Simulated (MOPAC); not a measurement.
MOPAC input (AM1):

```
AM1 FORCE THERMO(298,298) PRECISE LET UHF MS=0.5 GEO-OK AUX(PRECISION=9) THREADS=1
C4H3O

O    -0.01592610 1    0.08402049 1    1.20267912 1
C    -0.00215801 1    1.19462915 1    0.45344403 1
C    -0.00859165 1   -1.06859554 1    0.37535184 1
C     0.01567035 1    0.74927377 1   -0.97913380 1
C     0.01099274 1   -0.65539515 1   -0.97678867 1
H    -0.01867165 1   -2.02251831 1    0.88932796 1
H     0.02940616 1    1.41838996 1   -1.83436225 1
H     0.02041210 1   -1.31952102 1   -1.83894034 1
```

Output:

```
 *******************************************************************************
 **                                                                           **
 **                              MOPAC v23.2.5                                **
 **                                                                           **
 *******************************************************************************
 ** MOPAC's Digital Object Identifier: https://doi.org/10.5281/zenodo.6511958 **
 **                                                                           **
 ** Please cite the open-source release paper for use of this MOPAC version:  **
 ** J. E. Moussa and J. J. P. Stewart (2026)                                  **
 ** MOPAC: An open-source semiempirical molecular orbital program             **
 ** J. Open Source Softw., 11(119), 8025, https://doi.org/10.21105/joss.08025 **
 *******************************************************************************

                              AM1 CALCULATION RESULTS

 *******************************************************************************
 *  AM1        - The AM1 Hamiltonian to be used
 *  GEO-OK     - OVERRIDE INTERATOMIC DISTANCE AND OTHER SAFETY CHECKS
 *  UHF        - UNRESTRICTED HARTREE-FOCK CALCULATION
 *  MS=        - IN MECI, MAGNETIC COMPONENT OF SPIN =  0.5
 *  LET        - OVERRIDE SOME SAFETY CHECKS
 *  PRECISE    - TIGHTER CRITERIA TO BE USED
 *  FORCE      - FORCE CALCULATION SPECIFIED
 *  AUX        - OUTPUT AUXILIARY INFORMATION
 *  THERMO     - THERMODYNAMIC QUANTITIES TO BE CALCULATED
 *******************************************************************************
AM1 FORCE THERMO(298,298) PRECISE LET UHF MS=0.5 GEO-OK AUX(PRECISION=9) THREADS=1
 C4H3O

   ATOM   CHEMICAL          X               Y               Z
  NUMBER   SYMBOL      (ANGSTROMS)     (ANGSTROMS)     (ANGSTROMS)

     1       O         -0.01592610  *   0.08402049  *   1.20267912  *
     2       C         -0.00215801  *   1.19462915  *   0.45344403  *
     3       C         -0.00859165  *  -1.06859554  *   0.37535184  *
     4       C          0.01567035  *   0.74927377  *  -0.97913380  *
     5       C          0.01099274  *  -0.65539515  *  -0.97678867  *
     6       H         -0.01867165  *  -2.02251831  *   0.88932796  *
     7       H          0.02940616  *   1.41838996  *  -1.83436225  *
     8       H          0.02041210  *  -1.31952102  *  -1.83894034  *

          CARTESIAN COORDINATES

    NO.       ATOM           X           Y           Z

     1         O         -0.0159      0.0840      1.2027
     2         C         -0.0022      1.1946      0.4534
     3         C         -0.0086     -1.0686      0.3754
     4         C          0.0157      0.7493     -0.9791
     5         C          0.0110     -0.6554     -0.9768
     6         H         -0.0187     -2.0225      0.8893
     7         H          0.0294      1.4184     -1.8344
     8         H          0.0204     -1.3195     -1.8389

  H: (AM1): M.J.S. DEWAR ET AL, J. AM. CHEM. SOC. 107 3902-3909 (1985)
  C: (AM1): M.J.S. DEWAR ET AL, J. AM. CHEM. SOC. 107 3902-3909 (1985)
  O: (AM1): M.J.S. DEWAR ET AL, J. AM. CHEM. SOC. 107 3902-3909 (1985)

           Empirical Formula: C4 H3 O  =     8 atoms

[...]
 EFFECTIVE MASS     11.2342
 FORCE CONSTANT      4.4514

 VIBRATION         14    9A'         ATOM PAIR     ENERGY CONTRIBUTION    RADIAL
 FREQUENCY          1445.81         O 1 -- C 2         +34.6% ( 84.5%)     93.9%
 TRANSITION DIPOLE   1.2594         C 2 -- C 3         +19.4% ( 63.3%)     88.0%
 TRAVEL (Ang.)       0.1033         C 2 -- C 4         +14.8% ( 55.3%)     32.8%
 REDUCED MASS        4.3665         O 1 -- C 3         +12.3% ( 50.4%)     34.0%
 EFFECTIVE MASS     13.0206
 FORCE CONSTANT      5.3777

 VIBRATION         15   10A'         ATOM PAIR     ENERGY CONTRIBUTION    RADIAL
 FREQUENCY          1520.63         C 4 -- C 5         +22.9% ( 79.4%)     76.2%
 TRANSITION DIPOLE   0.1286         C 3 -- C 5         +22.0% ( 77.8%)     63.3%
 TRAVEL (Ang.)       0.1188         C 3 -- C 4         +14.6% ( 63.3%)     99.6%
 REDUCED MASS        3.1402         C 5 -- H 8          +7.4% ( 45.0%)     98.4%
 EFFECTIVE MASS     11.8033
 FORCE CONSTANT      4.2781

 VIBRATION         16   11A'         ATOM PAIR     ENERGY CONTRIBUTION    RADIAL
 FREQUENCY          3264.61         C 5 -- H 8         +83.0% ( 92.4%)    100.0%
 TRANSITION DIPOLE   0.5578         C 4 -- H 7         +13.5% ( 37.2%)    100.0%
 TRAVEL (Ang.)       0.1724         C 4 -- C 5          +1.2% ( 11.2%)      9.8%
 REDUCED MASS        0.6952         C 3 -- C 5          +1.2% ( 11.0%)     25.3%
 EFFECTIVE MASS      1.4598
 FORCE CONSTANT      4.3652

 VIBRATION         17   12A'         ATOM PAIR     ENERGY CONTRIBUTION    RADIAL
 FREQUENCY          3271.96         C 4 -- H 7         +74.7% ( 88.1%)    100.0%
 TRANSITION DIPOLE   0.8969         C 3 -- H 6         +11.7% ( 34.9%)    100.0%
 TRAVEL (Ang.)       0.1878         C 5 -- H 8          +9.8% ( 31.9%)    100.0%
 REDUCED MASS        0.5846         C 4 -- C 5          +1.3% ( 11.5%)     76.4%
 EFFECTIVE MASS      1.4695
 FORCE CONSTANT      3.6877

 VIBRATION         18   13A'         ATOM PAIR     ENERGY CONTRIBUTION    RADIAL
 FREQUENCY          3287.48         C 3 -- H 6         +82.4% ( 93.2%)    100.0%
 TRANSITION DIPOLE   0.6931         C 4 -- H 7          +8.0% ( 29.0%)    100.0%
 TRAVEL (Ang.)       0.1695         C 5 -- H 8          +4.1% ( 20.8%)    100.0%
 REDUCED MASS        0.7136         C 3 -- C 4          +1.4% ( 12.2%)     99.8%
 EFFECTIVE MASS      1.5227
 FORCE CONSTANT      4.5442

      SYMMETRY NUMBER FOR POINT-GROUP Cs  =  1

          SYSTEM IS A GROUND STATE

 C4H3O

          MOLECULE IS NOT LINEAR

          THERE ARE 18 GENUINE VIBRATIONS IN THIS SYSTEM
          THIS THERMODYNAMICS CALCULATION IS LIMITED TO
          MOLECULES WHICH HAVE NO INTERNAL ROTATIONS

                    CALCULATED THERMODYNAMIC PROPERTIES
                                          *
   TEMP. (K)   PARTITION FUNCTION   H.O.F.    ENTHALPY  HEAT CAPACITY ENTROPY
                                   KCAL/MOL   CAL/MOLE    CAL/K/MOL  CAL/K/MOL

 298.00  VIB.     0.1604D+01                   720.2549     7.5888     3.3558
         ROT.     0.4303D+05                   888.2803     2.9808    24.1836
         INT.     0.6902D+05                  1608.5352    10.5696    27.5394
         TRA.     0.5310D+27                  1480.4672     4.9680    38.5250
         TOT.                       70.274    3089.0024    15.5376    66.0644

   *: NOTE: HEATS OF FORMATION ARE RELATIVE TO THE
            ELEMENTS IN THEIR STANDARD STATE AT 298K
              (=  Standard Enthalpy of Formation).

            Hvib:  Zero-point energy is not included.
                   frequencies of less than zero cm-1 are not included.
            Hrot = (3/2)RT
            Htra = (3/2)RT + pV = (5/2)RT

            Heat capacity is Cp, not Cv

          For more information, see: HTTP://OpenMOPAC.net/Manual/thermochemistry.html

           FORCE CONSTANT IN CARTESIAN COORDINATES (Millidynes/A)

    ATOM   CHEMICAL       X               Y               Z
   NUMBER   SYMBOL  FORCE CONSTANT  FORCE CONSTANT  FORCE CONSTANT

      1       O        8.804817        7.966060        0.716528
      2       C        9.043076        6.883511        0.429321
      3       C       13.493763        7.865664        1.546177
      4       C       13.036690        8.180781        1.310605
      5       C        7.788068       14.162257        1.723336
      6       H        5.891647        0.809804        0.203524
      7       H        5.422746        1.177411        0.274592
      8       H        0.745378        5.874010        0.347402

 **********************
 *                    *
 * JOB ENDED NORMALLY *
 *                    *
 **********************

 == MOPAC DONE ==
```
